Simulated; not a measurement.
Results of r²SCAN (plane waves, PAW) for rock-salt LiBr.

Run with plane-wave cutoff 500 eV, 10×10×10 k mesh, gaussian smearing 0.02 eV, scalar-relativistic PAW data made under PBE.

Cell (relaxed at this level):

LiBr is taken in the cubic space group Fm-3m (No. 225), the rock salt structure, Pearson symbol cF8. Conventional cell: a = b = c = 5.4795 Å, α = β = γ = 90.00°. Li on 4a sees 6 Br at 2.740 Å (octahedral). Br on 4b has 6 Li at 2.740 Å (octahedral). (Neighbours: up to the widest gap in distance over summed covalent radii, below 1.35, at either atom; cation-cation and far metal-metal contacts left out.)
(The calculation used a cell of 2 atoms; values per cell refer to that cell.)

Predict the band gap.


- band gap: 5.88 eV (on the SCF k mesh)

Measured, for comparison: band gap 7.6 eV (temperature not stated, no zero-point or thermal correction; as tabulated in Abedi et al. (2022), arXiv:2211.14644).

Spin–orbit coupling is not included.

Computed values are for the static lattice.

It cost around 9 core-seconds (rough) of CPU time.
